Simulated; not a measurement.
# P2H3+ (triplet): correlated methods under varied settings

What do other methods and options give for P2H3+ (triplet) at this geometry, and how long do they take?

Computed with an electronic-structure code, Gaussian basis. Level: the settings change from run to run.

25 further runs of the same task are left out: 11 that didn't finish, 14 set aside as unsound or not needed.

**1. The geometry**

The geometry is a PBE0/def2-TZVP stationary point (not a proven minimum) of the parent state, kept for this charge and spin.

5 atoms, charge 1, spin multiplicity 3.

Atoms are counted from 1 here; the program's logs count them from 0.

Bond lengths: P1–P2 2.172 Å, P1–H3 1.420 Å, P1–H4 1.417 Å, P2–H5 1.425 Å. Angles: P2–P1–H3 99.9°, P2–P1–H4 97.1°, H3–P1–H4 95.4°, P1–P2–H5 91.8°.

**2. BCCD(T) on UHF/cc-pVDZ**

in.yaml reads:

```yaml
crystal:
  periodic: [false, false, false]
  atoms:
    - {symbol: P, position_ang: [0.093115, 0.049154, 1.058475]}
    - {symbol: P, position_ang: [-0.044225, -0.081602, -1.105068]}
    - {symbol: H, position_ang: [-1.047425, 0.851426, 1.327277]}
    - {symbol: H, position_ang: [-0.541730, -1.184578, 1.348326]}
    - {symbol: H, position_ang: [0.086751, 1.330267, -1.243818]}
basis:
  gaussian: {orbitals: cc-pVDZ}
total_charge: 1
magnetization: {spin_polarized: true, initial_magnetization: 2}
correlation: {method: bccd_t, electrons: valence}
output: {forces: true}
```

Command:

```
$ dft run in.yaml --threads 1 --pin off --events-out ev --progress --plain --max-ram 2393MiB
```

The log of the run, shortened:

```text
Functional definition: HF
  name "HF"
  cite "Fock, Z. Phys. 61, 126 (1930) doi:10.1007/BF01340294"
  parent pbe
[...]
516 factors; integrals over basis functions are off by at most 1.2e-3 eV
[...]
mean field -18582.11287116 eV, -682.8800526066 hartree, gradient 2.4e-6 eV, S^2 2.051352; 5 other end points of the search recorded, 0 dependent functions left out
determinant -18582.11287116 eV, -682.8800526066 hartree, with singles and doubles -18588.71545567 eV, -683.1226931118 hartree
determinant -18580.08315409 eV, -682.8054618803 hartree, with singles and doubles -18587.02758269 eV, -683.0606649239 hartree
determinant -18578.89780373 eV, -682.7619010577 hartree, with singles and doubles -18585.82576446 eV, -683.0164989186 hartree
10 core orbitals not correlated: weight in the atoms' cores, before any rotation towards them, 1.000 or more for the frozen orbitals, at most 0.000 for the correlated occupied ones
reference -18582.11287116 eV, -682.8800526066 hartree; 7, 5 occupied and 34, 36 virtual orbitals, 516 factors
second order -5.40397603 eV of doubles, -0.00000000 eV of singles
cycle   1  -6.59493204 eV  change    7.7e-3 eV  update   9.1e-3
[...]
cycle  16  -6.59347585 eV  change   -8.0e-9 eV  update   3.6e-7
perturbative correction -0.22841200 eV, -0.0083939863 hartree
[...]
Total energy: -18588.93475902 eV, -683.1307523614 hartree
Atom 0 at     0.093115     0.049154     1.058475 Å, force    -0.431259    -0.557793     0.825160 eV/Å
Atom 1 at    -0.044225    -0.081602    -1.105068 Å, force    -0.128965     0.516107    -0.883113 eV/Å
Atom 2 at    -1.047425     0.851426     1.327277 Å, force    -0.107614     0.214361     0.060590 eV/Å
Atom 3 at    -0.541730    -1.184578     1.348326 Å, force     0.371016    -0.266240     0.601344 eV/Å
Atom 4 at     0.086751     1.330267    -1.243818 Å, force     0.296822     0.093565    -0.603982 eV/Å
Dipole moment:    -0.065507     0.072512     0.129584 e Å
```

Wall time 27 s (1 thread of Intel Xeon at 2.50GHz, shared host).

From the report: ⟨S²⟩ of the determinant 2.051 (pure triplet: 2.00); correlation -6.8219 eV; largest double amplitude 0.06.

**3. CCSD(T) on UHF/STO-3G**

Edit in.yaml of step 2 so:

```diff
@@ -9,6 +9,5 @@
 basis:
-  gaussian: {orbitals: cc-pVDZ}
+  gaussian: {orbitals: STO-3G}
 total_charge: 1
 magnetization: {spin_polarized: true, initial_magnetization: 2}
-correlation: {method: bccd_t, electrons: valence}
-output: {forces: true}
+correlation: {method: ccsd_t, electrons: valence}
```

Launched as before.

The log of the run, shortened:

```text
Functional definition: HF
  name "HF"
  cite "Fock, Z. Phys. 61, 126 (1930) doi:10.1007/BF01340294"
  parent pbe
[...]
229 factors; integrals over basis functions are off by at most 3.1e-5 eV
[...]
mean field -18376.54423196 eV, -675.3255444556 hartree, gradient 9.0e-6 eV, S^2 2.045871; 3 other end points of the search recorded, 0 dependent functions left out
determinant -18376.54423196 eV, -675.3255444556 hartree, with singles and doubles -18379.02941600 eV, -675.4168732843 hartree
determinant -18373.97062791 eV, -675.2309662512 hartree, with singles and doubles -18376.97552502 eV, -675.3413941832 hartree
10 core orbitals not correlated: weight in the atoms' cores, before any rotation towards them, 1.000 or more for the frozen orbitals, at most 0.000 for the correlated occupied ones
reference -18376.54423196 eV, -675.3255444556 hartree; 7, 5 occupied and 4, 6 virtual orbitals, 229 factors
second order -1.62041775 eV of doubles, -0.00000000 eV of singles
cycle   1  -2.48522385 eV  change   -4.0e-5 eV  update   1.7e-3
[...]
cycle   9  -2.48564126 eV  change    4.3e-6 eV  update   1.6e-6
perturbative correction -0.02313284 eV, -0.0008501162 hartree
Total energy: -18379.05300606 eV, -675.4177402031 hartree
```

It took 1.9 s on 1 thread of Intel Xeon at 2.50GHz, shared host.

From the report: ⟨S²⟩ of the determinant 2.046 (pure triplet: 2.00); correlation -2.5088 eV; T1 0.022; largest double amplitude 0.09.

**4. CISD/STO-3G**

Edit in.yaml of step 3 so:

```diff
@@ -11,3 +11,4 @@
 total_charge: 1
-magnetization: {spin_polarized: true, initial_magnetization: 2}
-correlation: {method: ccsd_t, electrons: valence}
+magnetization: {spin_polarized: false, initial_magnetization: 2}
+correlation: {active_space: {ras: {orbitals: [15, 2, 4], electrons: 32, max_holes: 2, max_particles: 2}, fixed_orbitals: true}}
+scf: {lower_state_search: light}
```

The command is unchanged.

The log of the run:

```text
Functional definition: HF
  name "HF"
  cite "Fock, Z. Phys. 61, 126 (1930) doi:10.1007/BF01340294"
  parent pbe
  exchange = exact_x
  correlation = 0
229 factors; integrals over basis functions are off by at most 3.1e-5 eV
mean field evaluation 1: about -18376.0835 eV, gradient 4.2e0 eV
mean field evaluation 2: about -18376.1111 eV, gradient 4.2e0 eV
mean field evaluation 4: about -18376.3232 eV, gradient 8.3e-1 eV
mean field evaluation 8: about -18376.3653 eV, gradient 4.9e-2 eV
mean field -18376.36514062 eV, -675.3189629700 hartree, gradient 5.7e-6 eV, S^2 2.000000; 0 other end points of the search recorded, 0 dependent functions left out
reference -18376.36514062 eV, -675.3189629700 hartree; 17, 15 occupied and 4, 6 virtual orbitals, 229 factors
state -18378.92512813 eV, -675.4130407758 hartree
Total energy: -18378.92512813 eV, -675.4130407758 hartree
```

It took 1.4 s on 1 thread of Intel Xeon at 2.50GHz, shared host.

From the report: 33,021 determinants.

**5. MP2 on UHF/def2-SVP**

in.yaml reads:

```yaml
crystal:
  periodic: [false, false, false]
  atoms:
    - {symbol: P, position_ang: [0.093115, 0.049154, 1.058475]}
    - {symbol: P, position_ang: [-0.044225, -0.081602, -1.105068]}
    - {symbol: H, position_ang: [-1.047425, 0.851426, 1.327277]}
    - {symbol: H, position_ang: [-0.541730, -1.184578, 1.348326]}
    - {symbol: H, position_ang: [0.086751, 1.330267, -1.243818]}
basis:
  gaussian: {orbitals: def2-SVP, point_charges: [{charge: -0.50, position_ang: [4.065, -0.866, -0.579]}]}
total_charge: 1
magnetization: {spin_polarized: true, initial_magnetization: 2}
correlation: {method: mp2, electrons: all}
scf: {lower_state_search: full}
```

Same command.

The log of the run, shortened:

```text
Functional definition: HF
  name "HF"
  cite "Fock, Z. Phys. 61, 126 (1930) doi:10.1007/BF01340294"
  parent pbe
[...]
475 factors; integrals over basis functions are off by at most 1.3e-3 eV
[...]
mean field -18577.75237242 eV, -682.7198072336 hartree, gradient 1.8e-6 eV, S^2 2.046873; 8 other end points of the search recorded, 0 dependent functions left out
reference -18577.75237242 eV, -682.7198072336 hartree; 17, 15 occupied and 34, 36 virtual orbitals, 475 factors
second order -5.86896000 eV of doubles, -0.00000000 eV of singles
Total energy: -18583.62133242 eV, -682.9354875355 hartree
```

Run time: 8.5 s. Hardware: 1 thread of Intel Xeon at 2.50GHz, shared host.

From the report: ⟨S²⟩ of the determinant 2.047 (pure triplet: 2.00).

**6. CISD/def2-TZVP**

Edit in.yaml of step 5 so:

```diff
@@ -9,6 +9,6 @@
 basis:
-  gaussian: {orbitals: def2-SVP, point_charges: [{charge: -0.50, position_ang: [4.065, -0.866, -0.579]}]}
+  gaussian: {orbitals: def2-TZVP}
 total_charge: 1
-magnetization: {spin_polarized: true, initial_magnetization: 2}
-correlation: {method: mp2, electrons: all}
+magnetization: {spin_polarized: false, initial_magnetization: 2}
+correlation: {active_space: {ras: {orbitals: [5, 2, 75], electrons: 12, max_holes: 2, max_particles: 2}, fixed_orbitals: true}}
 scf: {lower_state_search: full}
```

Launched as before.

The log of the run, shortened:

```text
Functional definition: HF
  name "HF"
  cite "Fock, Z. Phys. 61, 126 (1930) doi:10.1007/BF01340294"
  parent pbe
[...]
581 factors; integrals over basis functions are off by at most 9.7e-4 eV
[...]
mean field -18582.45630399 eV, -682.8926735304 hartree, gradient 1.5e-6 eV, S^2 2.000000; 8 other end points of the search recorded, 0 dependent functions left out
reference -18582.45630399 eV, -682.8926735304 hartree; 17, 15 occupied and 75, 77 virtual orbitals, 581 factors
state -18589.69141391 eV, -683.1585589160 hartree
Total energy: -18589.69141391 eV, -683.1585589160 hartree
```

Run time: 1.7 min. Hardware: 1 thread of Intel Xeon at 2.50GHz, shared host; peak memory 0.59 GiB.

From the report: 1,223,974 determinants.

**7. The runs in one table**

Where basis and cores are those of an earlier UCCSDT(Q)/cc-pVDZ run (-18588.9864 eV), and the state is the same kind, the miss against it is given.

| level | correlated | functions | energy (eV) | from UCCSDT(Q) (meV) | time |
| --- | --- | --- | --- | --- | --- |
| BCCD(T) on UHF/cc-pVDZ | valence | 51 | -18588.9348 | 51.6 | 27 s |
| CCSD(T) on UHF/STO-3G | valence | 21 | -18379.0530 |  | 1.9 s |
| CISD/STO-3G | all | 21 | -18378.9251 |  | 1.4 s |
| MP2 on UHF/def2-SVP (beside a point charge) | all | 51 | -18583.6213 |  | 8.5 s |
| CISD/def2-TZVP | outside noble gas | 92 | -18589.6914 |  | 1.7 min |

**8. What came out**

| quantity | value |
| --- | --- |
| runs | 5 |
| quickest | CISD/STO-3G, 1.4 s |
| slowest | CISD/def2-TZVP, 1.7 min |

In words: Total energies in different bases, with other cores or another treatment of relativity can't be set against each other. CISD/def2-TZVP took 73 times as long as CISD/STO-3G; the jobs differ in more than the method.
